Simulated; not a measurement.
# CHNa (triplet): one geometry, many settings at scale of all distances = 0.893

Aim: run CHNa (triplet) at one geometry under a spread of methods and options, and see what each costs and gives.

Computed with an electronic-structure code, Gaussian basis. Level: the settings change from run to run.

29 further runs of the same task are left out: 16 for a known fault of the program, 10 that didn't finish, 3 set aside as unsound or not needed. Runs told in other sessions of the task aren't counted.

## 1. What is computed

The geometry derives from a PBE0/def2-TZVP stationary point (not a proven minimum). All distances are scaled together.

3 atoms, charge 0, spin multiplicity 3.

Atoms are counted from 1 here; the program's logs count them from 0.

Bond lengths: C1–Na2 1.956 Å, C1–H3 0.984 Å. Angles: Na2–C1–H3 180.0°.

## 2. MP2 on UHF/aug-cc-pVDZ

in.yaml reads:

```yaml
crystal:
  periodic: [false, false, false]
  atoms:
    - {symbol: C, position_ang: [0.000000, 0.000000, 0.323924]}
    - {symbol: Na, position_ang: [0.000000, 0.000000, -1.631942]}
    - {symbol: H, position_ang: [0.000000, 0.000000, 1.308018]}
basis:
  gaussian: {orbitals: aug-cc-pVDZ}
magnetization: {spin_polarized: true, initial_magnetization: 2}
correlation: {method: mp2, electrons: outside_noble_gas}
scf: {lower_state_search: off}
```

Launch:

```console
> dft run in.yaml --threads 1 --pin off --events-out ev --progress --plain --max-ram 2393MiB
```

Log:

```text
Functional definition: HF
  name "HF"
  cite "Fock, Z. Phys. 61, 126 (1930) doi:10.1007/BF01340294"
  parent pbe
  exchange = exact_x
  correlation = 0
these checks for a lower state are left out or cut short: stability, starts, cluster_reference, orbital_swaps, neighbouring_geometries, increment
578 factors; integrals over basis functions are off by at most 2.8e-4 eV
mean field evaluation 1: about -5445.4446 eV, gradient 1.4e1 eV
mean field evaluation 2: about -5445.4528 eV, gradient 1.5e1 eV
mean field evaluation 4: about -5446.7918 eV, gradient 1.0e0 eV
mean field evaluation 8: about -5446.8059 eV, gradient 1.3e-3 eV
mean field -5446.80590444 eV, -200.1664250104 hartree, gradient 2.3e-6 eV, S^2 2.017729; 0 other end points of the search recorded, 0 dependent functions left out
6 core orbitals not correlated: weight in the atoms' cores, before any rotation towards them, 0.999 or more for the frozen orbitals, at most 0.000 for the correlated occupied ones
reference -5446.80590444 eV, -200.1664250104 hartree; 4, 2 occupied and 49, 51 virtual orbitals, 578 factors
second order -2.81909102 eV of doubles, -0.00000000 eV of singles
Total energy: -5449.62499545 eV, -200.2700246944 hartree
Checks for a lower state left out: stability, starts, cluster_reference, orbital_swaps, neighbouring_geometries, increment
```

Run time: 0.33 s. Hardware: 1 thread of Arm Neoverse V2, shared host.

From the report: ⟨S²⟩ of the determinant 2.018 (pure triplet: 2.00).

## 3. HF (UHF)/STO-3G

Edit in.yaml of step 2 so:

```diff
@@ -7,5 +7,6 @@
 basis:
-  gaussian: {orbitals: aug-cc-pVDZ}
+  gaussian: {orbitals: STO-3G}
 magnetization: {spin_polarized: true, initial_magnetization: 2}
-correlation: {method: mp2, electrons: outside_noble_gas}
-scf: {lower_state_search: off}
+hamiltonian: {xc: hf}
+accuracy: high
+output: {orbitals: {seedname: orbitals}}
```

Same command.

Log:

```text
Functional definition: HF
  name "HF"
  cite "Fock, Z. Phys. 61, 126 (1930) doi:10.1007/BF01340294"
  parent pbe
  exchange = exact_x
  correlation = 0
242 factors; integrals over basis functions are off by at most 1.6e-8 eV
mean field evaluation 1: about -5377.8816 eV, gradient 1.0e1 eV
mean field evaluation 2: about -5377.8950 eV, gradient 1.0e1 eV
mean field evaluation 4: about -5378.5556 eV, gradient 8.2e-1 eV
mean field evaluation 8: about -5378.5641 eV, gradient 1.0e-4 eV
mean field -5378.56413462 eV, -197.6585862255 hartree, gradient 5.1e-8 eV, S^2 2.030800; 0 other end points of the search recorded, 0 dependent functions left out
reference -5378.56413462 eV, -197.6585862255 hartree; 10, 8 occupied and 5, 7 virtual orbitals, 242 factors
Total energy: -5378.56413462 eV, -197.6585862255 hartree
```

It took 0.09 s on 1 thread of Arm Neoverse V2, shared host.

From the report: ⟨S²⟩ of the determinant 2.031 (pure triplet: 2.00).

## 4. CASCI(2,8)/6-31G*

in.yaml reads:

```yaml
crystal:
  periodic: [false, false, false]
  atoms:
    - {symbol: C, position_ang: [0.000000, 0.000000, 0.323924]}
    - {symbol: Na, position_ang: [0.000000, 0.000000, -1.631942]}
    - {symbol: H, position_ang: [0.000000, 0.000000, 1.308018]}
basis:
  gaussian: {orbitals: "6-31G*", point_charges: [{charge: -1.00, position_ang: [4.957, 0.159, -0.763]}]}
magnetization: {spin_polarized: false, initial_magnetization: 2}
correlation: {active_space: {window: {electrons: 2, orbitals: 8}, fixed_orbitals: true}}
```

Launched as before.

Log:

```text
Functional definition: HF
  name "HF"
  cite "Fock, Z. Phys. 61, 126 (1930) doi:10.1007/BF01340294"
  parent pbe
  exchange = exact_x
  correlation = 0
334 factors; integrals over basis functions are off by at most 6.1e-4 eV
mean field evaluation 1: about -5445.4244 eV, gradient 1.5e1 eV
mean field evaluation 2: about -5445.4451 eV, gradient 1.5e1 eV
mean field evaluation 4: about -5445.9259 eV, gradient 6.8e0 eV
mean field evaluation 8: about -5446.0961 eV, gradient 1.6e0 eV
mean field evaluation 16: about -5446.1318 eV, gradient 1.4e-6 eV
mean field -5446.13184342 eV, -200.1416537250 hartree, gradient 2.5e-6 eV, S^2 2.000000; 0 other end points of the search recorded, 0 dependent functions left out
reference -5446.13184342 eV, -200.1416537250 hartree; 10, 8 occupied and 26, 28 virtual orbitals, 334 factors
state -5446.13744742 eV, -200.1418596682 hartree
Total energy: -5446.13744742 eV, -200.1418596682 hartree
```

It took 0.18 s on 1 thread of Arm Neoverse V2, shared host.

From the report: 64 determinants; active occupations 1.00, 1.00, 0.00, 0.00, 0.00, 0.00, 0.00, 0.00.

## 5. BCCD on UHF/cc-pVDZ

in.yaml reads:

```yaml
crystal:
  periodic: [false, false, false]
  atoms:
    - {symbol: C, position_ang: [0.000000, 0.000000, 0.323924]}
    - {symbol: Na, position_ang: [0.000000, 0.000000, -1.631942]}
    - {symbol: H, position_ang: [0.000000, 0.000000, 1.308018]}
basis:
  gaussian: {orbitals: cc-pVDZ}
magnetization: {spin_polarized: true, initial_magnetization: 2}
correlation: {method: bccd, electrons: outside_noble_gas}
accuracy: high
scf: {omitted_lower_state_checks: [cluster_reference]}
```

Same command.

Log, cut to the lines that bear on the results:

```text
Functional definition: HF
  name "HF"
  cite "Fock, Z. Phys. 61, 126 (1930) doi:10.1007/BF01340294"
  parent pbe
[...]
725 factors; integrals over basis functions are off by at most 3.1e-9 eV
[...]
mean field -5446.72302677 eV, -200.1633793122 hartree, gradient 1.6e-8 eV, S^2 2.018172; 0 other end points of the search recorded, 0 dependent functions left out
6 core orbitals not correlated: weight in the atoms' cores, before any rotation towards them, 0.999 or more for the frozen orbitals, at most 0.000 for the correlated occupied ones
reference -5446.72302677 eV, -200.1633793122 hartree; 4, 2 occupied and 27, 29 virtual orbitals, 725 factors
second order -2.65641437 eV of doubles, -0.00000000 eV of singles
cycle   1  -3.04535251 eV  change   -3.9e-1 eV  update   4.5e-2
[...]
cycle  27  -3.16853612 eV  change   9.2e-11 eV  update  3.0e-10
Total energy: -5449.89156288 eV, -200.2798208668 hartree
Checks for a lower state left out: cluster_reference
```

Wall time 1.1 s (1 thread of Arm Neoverse V2, shared host).

From the report: ⟨S²⟩ of the determinant 2.018 (pure triplet: 2.00); correlation -3.1685 eV; largest double amplitude 0.03.

## 6. BCCD(T) on UHF/STO-3G

Edit in.yaml of step 5 so:

```diff
@@ -7,5 +7,5 @@
 basis:
-  gaussian: {orbitals: cc-pVDZ}
+  gaussian: {orbitals: STO-3G}
 magnetization: {spin_polarized: true, initial_magnetization: 2}
-correlation: {method: bccd, electrons: outside_noble_gas}
+correlation: {method: bccd_t, electrons: all}
 accuracy: high
```

The command is unchanged.

Log, cut to the lines that bear on the results:

```text
Functional definition: HF
  name "HF"
  cite "Fock, Z. Phys. 61, 126 (1930) doi:10.1007/BF01340294"
  parent pbe
[...]
242 factors; integrals over basis functions are off by at most 1.6e-8 eV
[...]
mean field -5378.56413462 eV, -197.6585862255 hartree, gradient 5.1e-8 eV, S^2 2.030800; 0 other end points of the search recorded, 0 dependent functions left out
reference -5378.56413462 eV, -197.6585862255 hartree; 10, 8 occupied and 5, 7 virtual orbitals, 242 factors
second order -1.58227777 eV of doubles, -0.00000000 eV of singles
cycle   1  -1.71088791 eV  change   -1.3e-1 eV  update   4.1e-2
[...]
cycle  21  -1.85281556 eV  change   3.5e-10 eV  update   1.5e-9
perturbative correction -0.06750783 eV, -0.0024808669 hartree
Total energy: -5380.48445801 eV, -197.7291568084 hartree
Checks for a lower state left out: cluster_reference
```

Run time: 0.51 s. Hardware: 1 thread of Arm Neoverse V2, shared host.

From the report: ⟨S²⟩ of the determinant 2.031 (pure triplet: 2.00); correlation -1.9203 eV; largest double amplitude 0.04.

## 7. MRCISD+Q(relaxed)(6,5)/6-31G*

in.yaml reads:

```yaml
crystal:
  periodic: [false, false, false]
  atoms:
    - {symbol: C, position_ang: [0.000000, 0.000000, 0.323924]}
    - {symbol: Na, position_ang: [0.000000, 0.000000, -1.631942]}
    - {symbol: H, position_ang: [0.000000, 0.000000, 1.308018]}
basis:
  gaussian: {orbitals: "6-31G*", fitting: {mean_field: def2-universal-jkfit}}
magnetization: {spin_polarized: false, initial_magnetization: 2}
correlation: {method: fic_mrcisd_q_relaxed, electrons: outside_noble_gas, active_space: {window: {electrons: 6, orbitals: 5}, states: [{multiplicity: 3, weights: [1, 1, 1, 0.5]}, {multiplicity: 5, weights: [1]}]}}
```

The command is unchanged.

Log, cut to the lines that bear on the results:

```text
Functional definition: HF
  name "HF"
  cite "Fock, Z. Phys. 61, 126 (1930) doi:10.1007/BF01340294"
  parent pbe
[...]
205 factors; integrals over basis functions are off by at most 2.7e-1 eV
[...]
mean field -5446.14034523 eV, -200.1419661608 hartree, gradient 9.9e-7 eV, S^2 2.000000; 0 other end points of the search recorded, 0 dependent functions left out
reference -5446.14034523 eV, -200.1419661608 hartree; 10, 8 occupied and 26, 28 virtual orbitals, 205 factors
state -5445.61611502 eV, -200.1227010557 hartree
state -5444.19056712 eV, -200.0703131369 hartree
state -5444.19056712 eV, -200.0703131369 hartree
state -5442.59213587 eV, -200.0115718716 hartree
contracted CI cycle   1: correlation 0.00000000 eV, 0.0000000000 hartree, residual 1.52e1 eV
contracted CI cycle   2: correlation -2.99611570 eV, -0.1101052212 hartree, residual 3.60e0 eV
[...]
state -5442.59213587 eV, -200.0115718716 hartree; corrected -5445.35893723 eV, -200.1132499465 hartree
state -5443.61618328 eV, -200.0492049201 hartree
contracted CI cycle   1: correlation 0.00000000 eV, 0.0000000000 hartree, residual 1.25e1 eV
contracted CI cycle   2: correlation -2.09046127 eV, -0.0768230349 hartree, residual 1.63e0 eV
contracted CI cycle   3: correlation -2.13597509 eV, -0.0784956366 hartree, residual 5.33e-1 eV
contracted CI cycle   4: correlation -2.14094958 eV, -0.0786784457 hartree, residual 1.34e-1 eV
contracted CI cycle   5: correlation -2.14130175 eV, -0.0786913877 hartree, residual 3.08e-2 eV
contracted CI cycle   6: correlation -2.14132211 eV, -0.0786921361 hartree, residual 9.09e-3 eV
contracted CI cycle   7: correlation -2.14132397 eV, -0.0786922044 hartree, residual 2.92e-3 eV
contracted CI cycle   8: correlation -2.14132416 eV, -0.0786922116 hartree, residual 8.90e-4 eV
state -5443.61618328 eV, -200.0492049201 hartree; corrected -5445.83755375 eV, -200.1308387790 hartree
Total energy: -5446.92405663 eV, -200.1707670234 hartree
```

Run time: 1 s. Hardware: 1 thread of Arm Neoverse V2, shared host.

From the report: 24 determinants; active occupations (of the averaged states) 2.00, 1.63, 0.80, 0.79, 0.79.

## 8. All runs side by side

Where basis and cores are those of an earlier FCI/cc-pVDZ run (-5449.9780 eV), and the records show the same count of frozen orbitals and kind of state, the miss against it is given; a blank cell means that this couldn't be shown.

```
                                                 level         correlated  functions  energy (eV)  from FCI (meV)    time
                                MP2 on UHF/aug-cc-pVDZ  outside noble gas         59   -5449.6250                  0.33 s
                                       HF (UHF)/STO-3G                            15   -5378.5641                  0.09 s
             CASCI(2,8)/6-31G* (beside a point charge)                            36   -5446.1374                  0.18 s
                                   BCCD on UHF/cc-pVDZ  outside noble gas         37   -5449.8916            86.4   1.1 s
                                 BCCD(T) on UHF/STO-3G                all         15   -5380.4845                  0.51 s
MRCISD+Q(relaxed)(6,5)/6-31G* (mean of several states)  outside noble gas         36   -5446.9241                     1 s
```

## 9. Results

```
quantity                       value
    runs                           6
quickest     HF (UHF)/STO-3G, 0.09 s
 slowest  BCCD on UHF/cc-pVDZ, 1.1 s
```

Total energies in different bases, with other cores or another treatment of relativity can't be set against each other. BCCD on UHF/cc-pVDZ took 12 times as long as HF (UHF)/STO-3G; the jobs differ in more than the method.
